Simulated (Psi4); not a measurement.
**C2H3F (SMILES C=CF) at PBE/def2-TZVP**

Aim: the vertical ionisation energy of C2H3F at PBE/def2-TZVP, from 2 runs. 

The calculation is run with Psi4 1.11.

2 further runs of the same task are left out: 2 set aside as unsound or not needed.

**Experimental background.**

NIST CCCBDB quotes, for the gas: dipole moment 1.43 D.

The results are compared with them further down.

## 1. The molecule

C2H3F: 6 atoms, total charge 0, spin state singlet. As SMILES, `C=CF`. The shape is that of a PBE0-D4/def2-TZVP optimisation.

Bond lengths: C1–C2 1.316 Å, C2–F3 1.336 Å, C1–H4 1.082 Å, C1–H5 1.081 Å, C2–H6 1.084 Å. Angles: C1–C2–F3 122.3°, C1–C2–H6 125.7°, F3–C2–H6 112.0°, C2–C1–H4 121.6°, C2–C1–H5 119.2°, H4–C1–H5 119.2°.

## 2. A single-point energy at PBE/def2-TZVP

input.inp reads:

```
memory 1.6 GB

molecule m {
  C
  C 1 r2
  F 2 r3 1 a3
  H 1 r4 2 a4 3 d4
  H 1 r5 4 a5 2 d5
  H 2 r6 1 a6 5 d6

  r2 = 1.316471
  r3 = 1.336209
  a3 = 122.33772
  r4 = 1.082293
  a4 = 121.56065
  d4 = 0.00027
  r5 = 1.080935
  a5 = 119.1985
  d5 = -179.996
  r6 = 1.084335
  a6 = 125.68503
  d6 = 0.00785
  symmetry c1
}

set basis def2-TZVP
set puream true
set e_convergence 1e-09
set d_convergence 1e-08
set scf_type pk
set dft_radial_points 99
set dft_spherical_points 590

e, wfn = energy("pbe", return_wfn=True)
oeprop(wfn, "QUADRUPOLE", "DIPOLE", "LOWDIN_CHARGES", title="PBE")
print_variables()
```

Started as:

```
psi4 -n 1 input.inp input.out
```

input.out:

```text
[...]
  Running in c1 symmetry.
[...]
  Nuclear repulsion =   67.793301165398759
[...]
  Multiplicity = 1
[...]
  Nalpha       = 12
  Nbeta        = 12
[...]
    Number of basis functions: 111
[...]
   @RKS iter   1:  -177.34301344022668   -9.88170e-02   7.65041e-03 DIIS/ADIIS
[...]
   @RKS iter  11:  -177.69889343730659   -2.11458e-11   7.17240e-09 DIIS
[...]
    Orbital Energies [Eh]
    ---------------------
    Doubly Occupied:
       1A    -24.270862     2A     -9.963615     3A     -9.881888
       4A     -1.130568     5A     -0.702265     6A     -0.552096
       7A     -0.480048     8A     -0.434347     9A     -0.408603
      10A     -0.365651    11A     -0.323375    12A     -0.238252
[...]
  @RKS Final Energy:  -177.69889343730659
   => Energetics <=
    Nuclear Repulsion Energy =             67.7933011653987592
    One-Electron Energy =                -377.6256450192157672
    Two-Electron Energy =                 154.3325376597715035
    DFT Exchange-Correlation Energy =     -22.1990872432611042
    Empirical Dispersion Energy =           0.0000000000000000
    VV10 Nonlocal Energy =                  0.0000000000000000
    Total Energy =                       -177.6988934373065945
[...]
 Multipole Moments:
 ------------------------------------------------------------------------------------
     Multipole            Electronic (a.u.)      Nuclear  (a.u.)        Total (a.u.)
 ------------------------------------------------------------------------------------
 L = 1.  Multiply by 2.5417464519 to convert [e a0] to [Debye]
 Dipole X            :          0.0001424           -0.0002186           -0.0000762
 Dipole Y            :         -2.3197722            2.7445386            0.4247664
 Dipole Z            :          3.1482603           -3.3588691           -0.2106088
 Magnitude           :                                                    0.4741124
 L = 2.  Multiply by 1.3450342976 to convert [e a0^2] to [Debye ang]
 Quadrupole XX       :        -14.2545993            0.0000001          -14.2545992
 Quadrupole XY       :          0.0009020           -0.0011134           -0.0002114
[...]
```

Wall time 18 s (1 thread of Intel Xeon 6975P-C (Granite Rapids), shared host); peak memory 0.62 GiB.

## 3. The doublet cation

job.inp reads:

```
memory 1600 mb

molecule molecule1 {
  1 2
  C     -0.536200     0.076400    -0.442800
  C      0.490000    -0.016300     0.376600
  F      0.966200    -1.192400     0.795500
  H     -1.043900    -0.803300    -0.816600
  H     -0.880200     1.054100    -0.749700
  H      1.046100     0.817400     0.790700
  units angstrom
  symmetry c1
}

set basis def2-TZVP
set reference uks
set puream true
set e_convergence 1e-09
set d_convergence 1e-08
set scf_type pk
set dft_radial_points 99
set dft_spherical_points 590
set maxiter 100

result, w = energy("pbe", return_wfn=True)
oeprop(w, "MAYER_INDICES", "DIPOLE", "MULLIKEN_CHARGES", title="PBE")
```

Started as:

```
psi4 job.inp job.out -n 1
```

job.out:

```text
[...]
  Running in c1 symmetry.
[...]
  Nuclear repulsion =   67.793297819280994
[...]
  Multiplicity = 2
[...]
  Nalpha       = 12
  Nbeta        = 11
[...]
    Number of basis functions: 111
[...]
   @UKS iter   1:  -177.04912582865322    1.95070e-01   6.76382e-03 ADIIS/DIIS
[...]
   @UKS iter  12:  -177.31782268264647   -1.02602e-11   5.52171e-09 DIIS
[...]
   @S^2 Observed:                7.520013001E-01
[...]
    Orbital Energies [Eh]
    ---------------------
    Alpha Occupied:
       1A    -24.593244     2A    -10.305963     3A    -10.231360
       4A     -1.438719     5A     -1.044182     6A     -0.852571
       7A     -0.780654     8A     -0.743589     9A     -0.724708
      10A     -0.662168    11A     -0.620238    12A     -0.581238
    Alpha Virtual:
      13A     -0.353607    14A     -0.217220    15A     -0.172733
      16A     -0.156698    17A     -0.107139    18A     -0.066094
      19A     -0.056256    20A     -0.051385    21A      0.011706
      22A      0.031112    23A      0.034150    24A      0.065894
      25A      0.146451    26A      0.167031    27A      0.186741
[...]
  @UKS Final Energy:  -177.31782268264647
   => Energetics <=
    Nuclear Repulsion Energy =             67.7932978192809941
    One-Electron Energy =                -370.1331061208536539
    Two-Electron Energy =                 146.8966655632890479
    DFT Exchange-Correlation Energy =     -21.8746799443628532
    Empirical Dispersion Energy =           0.0000000000000000
    VV10 Nonlocal Energy =                  0.0000000000000000
    Total Energy =                       -177.3178226826464652
[...]
 Multipole Moments:
 ------------------------------------------------------------------------------------
     Multipole            Electronic (a.u.)      Nuclear  (a.u.)        Total (a.u.)
 ------------------------------------------------------------------------------------
 L = 1.  Multiply by 2.5417464519 to convert [e a0] to [Debye]
 Dipole X            :          1.6566378           -2.4216048           -0.7649670
 Dipole Y            :         -1.8636989            2.9732680            1.1095692
 Dipole Z            :          1.3810674           -2.0273148           -0.6462474
 Magnitude           :                                                    1.4946418
[...]
  Mulliken Charges: (a.u.)
   Center  Symbol    Alpha    Beta     Spin     Total
       1     C     3.29382  2.72214  0.57168 -0.01596
       2     C     3.03222  2.73024  0.30198  0.23754
       3     F     4.55826  4.38922  0.16904  0.05252
       4     H     0.36757  0.38334 -0.01577  0.24909
       5     H     0.36820  0.38496 -0.01676  0.24683
       6     H     0.37993  0.39009 -0.01016  0.22997
   Total alpha = 12.00000, Total beta = 11.00000, Total charge =  1.00000
  Mayer Bond Indices:
[...]
```

Run time: 25 s. Hardware: 1 thread of Intel Xeon 6975P-C (Granite Rapids), shared host; peak memory 0.62 GiB.

## 4. What came out

At PBE/def2-TZVP:

| quantity | value |
| --- | --- |
| singlet C2H3F: total energy | -177.69889 Eh |
| singlet C2H3F: dipole moment | 1.21 D |
| singlet C2H3F: HOMO energy | -6.48 eV |
| singlet C2H3F: LUMO energy | -0.78 eV |
| singlet C2H3F: HOMO–LUMO gap | 5.71 eV |
| doublet cation: total energy | -177.31782 Eh |
| doublet cation: HOMO energy (highest over α and β) | -15.82 eV |
| doublet cation: LUMO energy (lowest over α and β) | -14.26 eV |
| doublet cation: ⟨S²⟩ | 0.752 |
| vertical ionisation energy (to the doublet cation) | 10.369 eV |

In words: Removing an electron at fixed nuclei costs 10.37 eV (239 kcal/mol). The negative HOMO energy of the first species, 6.48 eV, lies 3.89 eV below that difference. At PBE/def2-TZVP: Experiment gives 1.43 D for the dipole moment (NIST CCCBDB), so the computed value is 0.22 D (16 %) too low.
